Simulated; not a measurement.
# AlO2 (doublet): PBE, r2SCAN, PBE0, B3LYP, wB97M-V, B2PLYP, RPA-PBE over vertical spin and charge gaps, cc-pVTZ, part 2 of 3

Gaussian basis; cc-pVTZ, all electrons in the functionals, frozen cores in the correlation of double hybrids and RPA. The steps go on from the part before.

### 13 PBE0, charge 1, triplet

Contents of in.yaml:

```yaml
crystal:
  periodic: [false, false, false]
  atoms:
    - {symbol: Al, position_ang: [0.000000, 0.000000, 0.000000]}
    - {symbol: O, position_ang: [0.000000, 0.000000, -1.645900]}
    - {symbol: O, position_ang: [0.000000, 0.000000, 1.645900]}
basis:
  gaussian: {orbitals: cc-pVTZ}
total_charge: 1
magnetization: {spin_polarized: true, initial_magnetization: 2}
hamiltonian: {xc: {name: PBE0}}
output: {forces: true, orbitals: {seedname: orbitals}}
```

Command:

```
$ dft run in.yaml --threads 2 --pin off --events-out ev --progress --plain --max-ram 15360MiB --backend cuda --devices 0, --max-vram 18GiB
```

The log of the run, cut to the lines that bear on the results:

```text
Functional definition: PBE0
  name "PBE0"
  cite "Adamo & Barone, J. Chem. Phys. 110, 6158 (1999) doi:10.1063/1.478522"
  cite "Perdew, Burke & Ernzerhof, Phys. Rev. Lett. 77, 3865 (1996) doi:10.1103/PhysRevLett.77.3865"
  parent pbe
[...]
619 factors; their error is unknown
[...]
mean field -10673.08678466 eV, -392.2287048581 hartree, gradient 1.1e-6 eV, S^2 2.007150; 6 other end points of the search recorded, 0 dependent functions left out
[...]
reference -10673.08681243 eV, -392.2287058787 hartree; 15, 13 occupied and 79, 81 virtual orbitals, 619 factors
Total energy: -10673.08681243 eV, -392.2287058787 hartree
Atom 0 at     0.000000     0.000000     0.000000 Å, force     0.000000    -0.000000    -0.000000 eV/Å
Atom 1 at     0.000000     0.000000    -1.645900 Å, force    -0.000000    -0.000000    -2.094567 eV/Å
Atom 2 at     0.000000     0.000000     1.645900 Å, force    -0.000000     0.000000     2.094567 eV/Å
Dipole moment:    -0.000000     0.000000     0.000000 e Å
```

It took 3.5 s on 1 × H100 (card shared with other runs) with 2 threads of AMD EPYC 7R13, shared host; peak host memory 0.8 GiB.

From the report: ⟨S²⟩ of the determinant 2.007 (pure triplet: 2.00).

From charge 0, doublet: +236.1 kcal/mol.

### 14 B3LYP, charge 0, doublet

Contents of in.yaml:

```yaml
crystal:
  periodic: [false, false, false]
  atoms:
    - {symbol: Al, position_ang: [0.000000, 0.000000, 0.000000]}
    - {symbol: O, position_ang: [0.000000, 0.000000, -1.645900]}
    - {symbol: O, position_ang: [0.000000, 0.000000, 1.645900]}
basis:
  gaussian: {orbitals: cc-pVTZ}
magnetization: {spin_polarized: true, initial_magnetization: 1}
hamiltonian: {xc: {name: B3LYP}}
```

Same command.

The log of the run, cut to the lines that bear on the results:

```text
Functional definition: B3LYP
  name "B3LYP"
  cite "Stephens, Devlin, Chabalowski & Frisch, J. Phys. Chem. 98, 11623 (1994) doi:10.1021/j100096a001"
  cite "Becke, Phys. Rev. A 38, 3098 (1988) doi:10.1103/PhysRevA.38.3098"
  cite "Lee, Yang & Parr, Phys. Rev. B 37, 785 (1988) doi:10.1103/PhysRevB.37.785"
  cite "Vosko, Wilk & Nusair, Can. J. Phys. 58, 1200 (1980) doi:10.1139/p80-159"
[...]
619 factors; their error is unknown
[...]
mean field -10691.60532212 eV, -392.9092485574 hartree, gradient 7.8e-6 eV, S^2 0.787000; 3 other end points of the search recorded, 0 dependent functions left out
reference -10691.60552430 eV, -392.9092559874 hartree; 15, 14 occupied and 79, 80 virtual orbitals, 619 factors
Total energy: -10691.60552430 eV, -392.9092559874 hartree
```

Run time: 1.9 s. Hardware: 1 × H100 (card shared with other runs) with 2 threads of AMD EPYC 7R13, shared host; peak host memory 0.78 GiB.

From the report: ⟨S²⟩ of the determinant 0.787 (pure doublet: 0.75).

### 15 B3LYP, charge 0, quartet

Edit in.yaml of step 14 so:

```diff
@@ -8,3 +8,3 @@
   gaussian: {orbitals: cc-pVTZ}
-magnetization: {spin_polarized: true, initial_magnetization: 1}
+magnetization: {spin_polarized: true, initial_magnetization: 3}
 hamiltonian: {xc: {name: B3LYP}}
```

The command is unchanged.

The log of the run, cut to the lines that bear on the results:

```text
Functional definition: B3LYP
  name "B3LYP"
  cite "Stephens, Devlin, Chabalowski & Frisch, J. Phys. Chem. 98, 11623 (1994) doi:10.1021/j100096a001"
  cite "Becke, Phys. Rev. A 38, 3098 (1988) doi:10.1103/PhysRevA.38.3098"
  cite "Lee, Yang & Parr, Phys. Rev. B 37, 785 (1988) doi:10.1103/PhysRevB.37.785"
  cite "Vosko, Wilk & Nusair, Can. J. Phys. 58, 1200 (1980) doi:10.1139/p80-159"
[...]
619 factors; their error is unknown
[...]
mean field -10688.46086775 eV, -392.7936919909 hartree, gradient 8.7e-6 eV, S^2 3.754631; 7 other end points of the search recorded, 0 dependent functions left out
reference -10688.46106461 eV, -392.7936992252 hartree; 16, 13 occupied and 78, 81 virtual orbitals, 619 factors
Total energy: -10688.46106461 eV, -392.7936992252 hartree
```

Run time: 12 s. Hardware: 1 × H100 (card shared with other runs) with 2 threads of AMD EPYC 7R13, shared host; peak host memory 0.8 GiB.

From the report: ⟨S²⟩ of the determinant 3.755 (pure quartet: 3.75).

From charge 0, doublet: +72.5 kcal/mol.

### 16 B3LYP, charge 1, singlet

Edit in.yaml of step 15 so:

```diff
@@ -8,3 +8,4 @@
   gaussian: {orbitals: cc-pVTZ}
-magnetization: {spin_polarized: true, initial_magnetization: 3}
+total_charge: 1
+magnetization: {spin_polarized: true, initial_magnetization: 0}
 hamiltonian: {xc: {name: B3LYP}}
```

Command:

```
$ dft run in.yaml --threads 1 --pin off --events-out ev --progress --plain --max-ram 2560MiB --backend cpu
```

The log of the run, cut to the lines that bear on the results:

```text
Functional definition: B3LYP
  name "B3LYP"
  cite "Stephens, Devlin, Chabalowski & Frisch, J. Phys. Chem. 98, 11623 (1994) doi:10.1021/j100096a001"
  cite "Becke, Phys. Rev. A 38, 3098 (1988) doi:10.1103/PhysRevA.38.3098"
  cite "Lee, Yang & Parr, Phys. Rev. B 37, 785 (1988) doi:10.1103/PhysRevB.37.785"
  cite "Vosko, Wilk & Nusair, Can. J. Phys. 58, 1200 (1980) doi:10.1139/p80-159"
[...]
619 factors; their error is unknown
[...]
mean field -10681.05250843 eV, -392.5214398074 hartree, gradient 6.0e-6 eV, S^2 1.006146; 13 other end points of the search recorded, 0 dependent functions left out
reference -10681.05269952 eV, -392.5214468297 hartree; 14, 14 occupied and 80, 80 virtual orbitals, 619 factors
Total energy: -10681.05269952 eV, -392.5214468297 hartree
```

Wall time 17 s (1 thread of AMD EPYC 7R13, shared host).

From the report: ⟨S²⟩ of the determinant 1.006 (pure singlet: 0.00). The determinant is far from a pure spin state, so its energy mixes those of several spin states (harmless only where they are near-degenerate, as at dissociation).

From charge 0, doublet: +243.4 kcal/mol.

### 17 B3LYP, charge 1, triplet

Edit in.yaml of step 16 so:

```diff
@@ -9,3 +9,3 @@
 total_charge: 1
-magnetization: {spin_polarized: true, initial_magnetization: 0}
+magnetization: {spin_polarized: true, initial_magnetization: 2}
 hamiltonian: {xc: {name: B3LYP}}
```

Command:

```
$ dft run in.yaml --threads 2 --pin off --events-out ev --progress --plain --max-ram 15360MiB --backend cuda --devices 0, --max-vram 18GiB
```

The log of the run, cut to the lines that bear on the results:

```text
Functional definition: B3LYP
  name "B3LYP"
  cite "Stephens, Devlin, Chabalowski & Frisch, J. Phys. Chem. 98, 11623 (1994) doi:10.1021/j100096a001"
  cite "Becke, Phys. Rev. A 38, 3098 (1988) doi:10.1103/PhysRevA.38.3098"
  cite "Lee, Yang & Parr, Phys. Rev. B 37, 785 (1988) doi:10.1103/PhysRevB.37.785"
  cite "Vosko, Wilk & Nusair, Can. J. Phys. 58, 1200 (1980) doi:10.1139/p80-159"
[...]
619 factors; their error is unknown
[...]
mean field -10681.06502319 eV, -392.5218997164 hartree, gradient 3.3e-6 eV, S^2 2.007378; 7 other end points of the search recorded, 0 dependent functions left out
reference -10681.06521433 eV, -392.5219067407 hartree; 15, 13 occupied and 79, 81 virtual orbitals, 619 factors
Total energy: -10681.06521433 eV, -392.5219067407 hartree
```

Wall time 3.8 s (1 × H100 (card shared with other runs) with 2 threads of AMD EPYC 7R13, shared host); peak host memory 0.8 GiB.

From the report: ⟨S²⟩ of the determinant 2.007 (pure triplet: 2.00).

From charge 0, doublet: +243.1 kcal/mol.

### 18 wB97M-V, charge 0, doublet

Edit in.yaml of step 17 so:

```diff
@@ -8,4 +8,4 @@
   gaussian: {orbitals: cc-pVTZ}
-total_charge: 1
-magnetization: {spin_polarized: true, initial_magnetization: 2}
-hamiltonian: {xc: {name: B3LYP}}
+magnetization: {spin_polarized: true, initial_magnetization: 1}
+hamiltonian: {xc: {name: wB97M-V}}
+output: {forces: true, orbitals: {seedname: orbitals}}
```

Launched as before.

The log of the run:

```text
Functional definition: wB97M-V
  name "wB97M-V"
  cite "Mardirossian & Head-Gordon, J. Chem. Phys. 144, 214110 (2016) doi:10.1063/1.4952647"
  cite "Becke, J. Chem. Phys. 107, 8554 (1997) doi:10.1063/1.475007"
  cite "Vydrov & Van Voorhis, J. Chem. Phys. 133, 244103 (2010) doi:10.1063/1.3521275"
  # Of w^i u^j: cxij and so on, Table III.
  parameter omega = 0.3/bohr
  parameter cx = 0.15
  parameter cx01 = 1.007
  parameter cx10 = 0.259
  parameter css00 = 0.443
  parameter css04 = -1.437
  parameter css10 = -4.535
  parameter css20 = -3.390
  parameter css43 = 4.278
  parameter cos00 = 1.000
  parameter cos10 = 1.358
  parameter cos20 = 2.924
  parameter cos21 = -8.812
  parameter cos60 = -1.390
  parameter cos61 = 9.142
  parameter b = 6.0
  parameter c = 0.01
  gx(w, u) = 1 - cx + cx01*u + cx10*w
  gss(w, u) = css00 + css04*u^4 + css10*w + css20*w^2 + css43*w^4*u^3
  gos(w, u) = cos00 + cos10*w + (cos20 + cos21*u)*w^2 + (cos60 + cos61*u)*w^6
  exchange = spin_sum(e_x_unif_sr(omega)*gx(b97_w, b97_u_x)) + cx*exact_x_sr(omega) + exact_x_lr(omega)
  correlation = spin_sum(e_c_pw_mod_same_spin*gss(b97_w, b97_u_same))
      + integral(e_c_pw_mod_opposite_spin*gos(b97_w_opposite, b97_u_opposite)) + vv10(b, c)
607 factors; their error is unknown
117 factors; integrals over basis functions are off by at most 8.0e-5 eV
mean field evaluation 1: about -10682.3492 eV, gradient 4.2e1 eV
mean field evaluation 2: about -10676.6500 eV, gradient 6.0e1 eV
mean field evaluation 4: about -10689.2294 eV, gradient 8.5e-1 eV
mean field evaluation 8: about -10689.2455 eV, gradient 2.8e-2 eV
mean field evaluation 16: about -10689.2455 eV, gradient 1.7e-5 eV
mean field evaluation 32: about -10689.2492 eV, gradient 5.9e-4 eV
mean field -10689.24919402 eV, -392.8226624467 hartree, gradient 8.4e-6 eV, S^2 0.780962; 6 other end points of the search recorded, 0 dependent functions left out
the calculation of the forces begins
reference -10689.24923740 eV, -392.8226640413 hartree; 15, 14 occupied and 79, 80 virtual orbitals, 607 factors
WARN: the results are in doubt because the forces break the atoms' symmetry
Total energy: -10689.24923740 eV, -392.8226640413 hartree
Atom 0 at     0.000000     0.000000     0.000000 Å, force     0.000000     0.000000    -2.957109 eV/Å
Atom 1 at     0.000000     0.000000    -1.645900 Å, force    -0.000000    -0.000000     1.223032 eV/Å
Atom 2 at     0.000000     0.000000     1.645900 Å, force    -0.000000    -0.000000     1.734076 eV/Å
Dipole moment:    -0.000000     0.000000     0.480086 e Å
In doubt: the forces break the atoms' symmetry
```

Wall time 5.5 s (1 × H100 (card shared with other runs) with 2 threads of AMD EPYC 7R13, shared host); peak host memory 0.86 GiB.

From the report: ⟨S²⟩ of the determinant 0.781 (pure doublet: 0.75). Mind the lines of doubt at the end of the log.

### 19 wB97M-V, charge 0, quartet

Edit in.yaml of step 18 so:

```diff
@@ -8,4 +8,4 @@
   gaussian: {orbitals: cc-pVTZ}
-magnetization: {spin_polarized: true, initial_magnetization: 1}
+magnetization: {spin_polarized: true, initial_magnetization: 3}
 hamiltonian: {xc: {name: wB97M-V}}
-output: {forces: true, orbitals: {seedname: orbitals}}
+output: {orbitals: {seedname: orbitals}}
```

The command is unchanged.

The log of the run, cut to the lines that bear on the results:

```text
Functional definition: wB97M-V
  name "wB97M-V"
  cite "Mardirossian & Head-Gordon, J. Chem. Phys. 144, 214110 (2016) doi:10.1063/1.4952647"
  cite "Becke, J. Chem. Phys. 107, 8554 (1997) doi:10.1063/1.475007"
  cite "Vydrov & Van Voorhis, J. Chem. Phys. 133, 244103 (2010) doi:10.1063/1.3521275"
  # Of w^i u^j: cxij and so on, Table III.
[...]
  gx(w, u) = 1 - cx + cx01*u + cx10*w
[...]
      + integral(e_c_pw_mod_opposite_spin*gos(b97_w_opposite, b97_u_opposite)) + vv10(b, c)
607 factors; their error is unknown
117 factors; integrals over basis functions are off by at most 8.0e-5 eV
[...]
mean field -10686.46934342 eV, -392.7205048217 hartree, gradient 8.9e-6 eV, S^2 3.755260; 4 other end points of the search recorded, 0 dependent functions left out
reference -10686.46938402 eV, -392.7205063138 hartree; 16, 13 occupied and 78, 81 virtual orbitals, 607 factors
Total energy: -10686.46938402 eV, -392.7205063138 hartree
```

Wall time 8 s (1 × H100 (card shared with other runs) with 2 threads of AMD EPYC 7R13, shared host); peak host memory 0.85 GiB.

From the report: ⟨S²⟩ of the determinant 3.755 (pure quartet: 3.75).

From charge 0, doublet: +64.1 kcal/mol.

### 20 wB97M-V, charge 1, singlet

Edit in.yaml of step 19 so:

```diff
@@ -8,4 +8,5 @@
   gaussian: {orbitals: cc-pVTZ}
-magnetization: {spin_polarized: true, initial_magnetization: 3}
+total_charge: 1
+magnetization: {spin_polarized: true, initial_magnetization: 0}
 hamiltonian: {xc: {name: wB97M-V}}
-output: {orbitals: {seedname: orbitals}}
+output: {forces: true, orbitals: {seedname: orbitals}}
```

Command:

```
$ dft run in.yaml --threads 1 --pin off --events-out ev --progress --plain --max-ram 2560MiB --backend cpu
```

The log of the run:

```text
Functional definition: wB97M-V
  name "wB97M-V"
  cite "Mardirossian & Head-Gordon, J. Chem. Phys. 144, 214110 (2016) doi:10.1063/1.4952647"
  cite "Becke, J. Chem. Phys. 107, 8554 (1997) doi:10.1063/1.475007"
  cite "Vydrov & Van Voorhis, J. Chem. Phys. 133, 244103 (2010) doi:10.1063/1.3521275"
  # Of w^i u^j: cxij and so on, Table III.
  parameter omega = 0.3/bohr
  parameter cx = 0.15
  parameter cx01 = 1.007
  parameter cx10 = 0.259
  parameter css00 = 0.443
  parameter css04 = -1.437
  parameter css10 = -4.535
  parameter css20 = -3.390
  parameter css43 = 4.278
  parameter cos00 = 1.000
  parameter cos10 = 1.358
  parameter cos20 = 2.924
  parameter cos21 = -8.812
  parameter cos60 = -1.390
  parameter cos61 = 9.142
  parameter b = 6.0
  parameter c = 0.01
  gx(w, u) = 1 - cx + cx01*u + cx10*w
  gss(w, u) = css00 + css04*u^4 + css10*w + css20*w^2 + css43*w^4*u^3
  gos(w, u) = cos00 + cos10*w + (cos20 + cos21*u)*w^2 + (cos60 + cos61*u)*w^6
  exchange = spin_sum(e_x_unif_sr(omega)*gx(b97_w, b97_u_x)) + cx*exact_x_sr(omega) + exact_x_lr(omega)
  correlation = spin_sum(e_c_pw_mod_same_spin*gss(b97_w, b97_u_same))
      + integral(e_c_pw_mod_opposite_spin*gos(b97_w_opposite, b97_u_opposite)) + vv10(b, c)
607 factors; their error is unknown
117 factors; integrals over basis functions are off by at most 8.0e-5 eV
mean field evaluation 1: about -10666.2655 eV, gradient 5.3e1 eV
mean field evaluation 2: about -10662.0587 eV, gradient 6.4e1 eV
mean field evaluation 4: about -10676.0023 eV, gradient 5.6e-1 eV
mean field evaluation 8: about -10676.0060 eV, gradient 6.8e-2 eV
mean field evaluation 16: about -10676.5571 eV, gradient 3.5e0 eV
mean field evaluation 32: about -10679.2101 eV, gradient 4.7e-1 eV
mean field evaluation 64: about -10679.2282 eV, gradient 6.6e-2 eV
mean field evaluation 96: about -10678.4165 eV, gradient 5.0e0 eV
mean field -10679.23065925 eV, -392.4544880848 hartree, gradient 1.4e-7 eV, S^2 1.007427; 9 other end points of the search recorded, 0 dependent functions left out
the calculation of the forces begins
reference -10679.23070411 eV, -392.4544897336 hartree; 14, 14 occupied and 80, 80 virtual orbitals, 607 factors
Total energy: -10679.23070411 eV, -392.4544897336 hartree
Atom 0 at     0.000000     0.000000     0.000000 Å, force     0.000000    -0.000000     0.000000 eV/Å
Atom 1 at     0.000000     0.000000    -1.645900 Å, force    -0.000000     0.000000    -2.151680 eV/Å
Atom 2 at     0.000000     0.000000     1.645900 Å, force    -0.000000    -0.000000     2.151680 eV/Å
Dipole moment:    -0.000000     0.000000     0.000000 e Å
```

It took 41 s on 1 thread of AMD EPYC 7R13, shared host; peak memory 0.33 GiB.

From the report: ⟨S²⟩ of the determinant 1.007 (pure singlet: 0.00). The determinant is far from a pure spin state, so its energy mixes those of several spin states (harmless only where they are near-degenerate, as at dissociation).

From charge 0, doublet: +231.0 kcal/mol.

### 21 wB97M-V, charge 1, triplet

Edit in.yaml of step 20 so:

```diff
@@ -9,3 +9,3 @@
 total_charge: 1
-magnetization: {spin_polarized: true, initial_magnetization: 0}
+magnetization: {spin_polarized: true, initial_magnetization: 2}
 hamiltonian: {xc: {name: wB97M-V}}
```

Command:

```
$ dft run in.yaml --threads 2 --pin off --events-out ev --progress --plain --max-ram 15360MiB --backend cuda --devices 0, --max-vram 18GiB
```

The log of the run:

```text
Functional definition: wB97M-V
  name "wB97M-V"
  cite "Mardirossian & Head-Gordon, J. Chem. Phys. 144, 214110 (2016) doi:10.1063/1.4952647"
  cite "Becke, J. Chem. Phys. 107, 8554 (1997) doi:10.1063/1.475007"
  cite "Vydrov & Van Voorhis, J. Chem. Phys. 133, 244103 (2010) doi:10.1063/1.3521275"
  # Of w^i u^j: cxij and so on, Table III.
  parameter omega = 0.3/bohr
  parameter cx = 0.15
  parameter cx01 = 1.007
  parameter cx10 = 0.259
  parameter css00 = 0.443
  parameter css04 = -1.437
  parameter css10 = -4.535
  parameter css20 = -3.390
  parameter css43 = 4.278
  parameter cos00 = 1.000
  parameter cos10 = 1.358
  parameter cos20 = 2.924
  parameter cos21 = -8.812
  parameter cos60 = -1.390
  parameter cos61 = 9.142
  parameter b = 6.0
  parameter c = 0.01
  gx(w, u) = 1 - cx + cx01*u + cx10*w
  gss(w, u) = css00 + css04*u^4 + css10*w + css20*w^2 + css43*w^4*u^3
  gos(w, u) = cos00 + cos10*w + (cos20 + cos21*u)*w^2 + (cos60 + cos61*u)*w^6
  exchange = spin_sum(e_x_unif_sr(omega)*gx(b97_w, b97_u_x)) + cx*exact_x_sr(omega) + exact_x_lr(omega)
  correlation = spin_sum(e_c_pw_mod_same_spin*gss(b97_w, b97_u_same))
      + integral(e_c_pw_mod_opposite_spin*gos(b97_w_opposite, b97_u_opposite)) + vv10(b, c)
607 factors; their error is unknown
117 factors; integrals over basis functions are off by at most 8.0e-5 eV
mean field evaluation 1: about -10667.5291 eV, gradient 5.3e1 eV
mean field evaluation 2: about -10663.5950 eV, gradient 6.3e1 eV
mean field evaluation 4: about -10677.4161 eV, gradient 8.7e-1 eV
mean field evaluation 8: about -10677.4279 eV, gradient 3.8e-2 eV
mean field evaluation 16: about -10677.4279 eV, gradient 1.1e-4 eV
mean field evaluation 32: about -10667.5291 eV, gradient 5.3e1 eV
mean field -10679.23729740 eV, -392.4547320323 hartree, gradient 4.3e-6 eV, S^2 2.007155; 4 other end points of the search recorded, 0 dependent functions left out
the calculation of the forces begins
reference -10679.23734230 eV, -392.4547336824 hartree; 15, 13 occupied and 79, 81 virtual orbitals, 607 factors
Total energy: -10679.23734230 eV, -392.4547336824 hartree
Atom 0 at     0.000000     0.000000     0.000000 Å, force     0.000000    -0.000000    -0.000000 eV/Å
Atom 1 at     0.000000     0.000000    -1.645900 Å, force    -0.000000     0.000000    -2.128529 eV/Å
Atom 2 at     0.000000     0.000000     1.645900 Å, force    -0.000000     0.000000     2.128529 eV/Å
Dipole moment:    -0.000000     0.000000     0.000000 e Å
```

It took 4.4 s on 1 × H100 (card shared with other runs) with 2 threads of AMD EPYC 7R13, shared host; peak host memory 0.86 GiB.

From the report: ⟨S²⟩ of the determinant 2.007 (pure triplet: 2.00).

From charge 0, doublet: +230.9 kcal/mol.

### 22 B2PLYP, charge 0, doublet

Contents of in.yaml:

```yaml
crystal:
  periodic: [false, false, false]
  atoms:
    - {symbol: Al, position_ang: [0.000000, 0.000000, 0.000000]}
    - {symbol: O, position_ang: [0.000000, 0.000000, -1.645900]}
    - {symbol: O, position_ang: [0.000000, 0.000000, 1.645900]}
basis:
  gaussian: {orbitals: cc-pVTZ}
magnetization: {spin_polarized: true, initial_magnetization: 1}
hamiltonian: {xc: {name: B2PLYP}}
correlation: {electrons: outside_noble_gas}
```

Same command.

The log of the run, cut to the lines that bear on the results:

```text
Functional definition: B2PLYP
  name "B2PLYP"
  cite "Grimme, J. Chem. Phys. 124, 034108 (2006) doi:10.1063/1.2148954"
  cite "Becke, Phys. Rev. A 38, 3098 (1988) doi:10.1103/PhysRevA.38.3098"
  cite "Lee, Yang & Parr, Phys. Rev. B 37, 785 (1988) doi:10.1103/PhysRevB.37.785"
[...]
579 factors; integrals over basis functions are off by at most 1.3e-3 eV
[...]
mean field -10680.54937552 eV, -392.5029500140 hartree, gradient 2.1e-6 eV, S^2 0.769591; 7 other end points of the search recorded, 0 dependent functions left out
7 core orbitals not correlated: weight in the atoms' cores, before any rotation towards them, 1.000 or more for the frozen orbitals, at most 0.000 for the correlated occupied ones
reference -10680.54950228 eV, -392.5029546725 hartree; 8, 7 occupied and 79, 80 virtual orbitals, 579 factors
second order -17.60187655 eV of doubles, -0.00000000 eV of singles
Total energy: -10685.30200895 eV, -392.6776060711 hartree
```

Wall time 5.5 s (1 × H100 (card shared with other runs) with 2 threads of AMD EPYC 7R13, shared host); peak host memory 0.77 GiB.

From the report: ⟨S²⟩ of the determinant 0.770 (pure doublet: 0.75).

### 23 B2PLYP, charge 0, quartet

Edit in.yaml of step 22 so:

```diff
@@ -8,3 +8,3 @@
   gaussian: {orbitals: cc-pVTZ}
-magnetization: {spin_polarized: true, initial_magnetization: 1}
+magnetization: {spin_polarized: true, initial_magnetization: 3}
 hamiltonian: {xc: {name: B2PLYP}}
```

Launched as before.

The log of the run, cut to the lines that bear on the results:

```text
Functional definition: B2PLYP
  name "B2PLYP"
  cite "Grimme, J. Chem. Phys. 124, 034108 (2006) doi:10.1063/1.2148954"
  cite "Becke, Phys. Rev. A 38, 3098 (1988) doi:10.1103/PhysRevA.38.3098"
  cite "Lee, Yang & Parr, Phys. Rev. B 37, 785 (1988) doi:10.1103/PhysRevB.37.785"
[...]
579 factors; integrals over basis functions are off by at most 1.3e-3 eV
[...]
mean field -10678.44052834 eV, -392.4254513094 hartree, gradient 6.6e-6 eV, S^2 3.757157; 8 other end points of the search recorded, 0 dependent functions left out
7 core orbitals not correlated: weight in the atoms' cores, before any rotation towards them, 1.000 or more for the frozen orbitals, at most 0.000 for the correlated occupied ones
reference -10678.44065395 eV, -392.4254559256 hartree; 9, 6 occupied and 78, 81 virtual orbitals, 579 factors
second order -14.00050104 eV of doubles, -0.00000000 eV of singles
Total energy: -10682.22078923 eV, -392.5643733349 hartree
```

It took 5 s on 1 × H100 (card shared with other runs) with 2 threads of AMD EPYC 7R13, shared host; peak host memory 0.77 GiB.

From the report: ⟨S²⟩ of the determinant 3.757 (pure quartet: 3.75).

From charge 0, doublet: +71.1 kcal/mol.

(Part 2 of 3 ends here.)
